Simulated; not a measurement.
Question: SnTe (rock salt, Fm-3m) is relaxed with plane-wave PAW PBE. What lattice parameters of the conventional cell result?

Answer: a = 6.410 Å.

Question: Is it a metal or does it have a gap at this level?

Answer: A gap of 0.05 eV, direct.

Measured, for comparison: gap (eV) 0.30 [bulk gap, ARPES or transport; 0 K or low temperature; 4 K; as given in Yoichi Ando, Journal of the Physical Society of Japan (2013), arXiv:1304.5693] against 0.05 (0.11 with spin–orbit coupling); a (Å) 6.316 [room temperature; as given in Ayanesh Maiti, Ankita Singh, Kartik K. Iyer et al., Applied Physics Letters (2022), arXiv:2109.01420] against 6.410. The calculation is for a static lattice.

The cell was relaxed with PBE under the symmetry of its start. Scalar-relativistic: spin–orbit coupling is off unless named, which matters more the heavier the elements.

Potentials: the earlier of the program's two PAW sets.
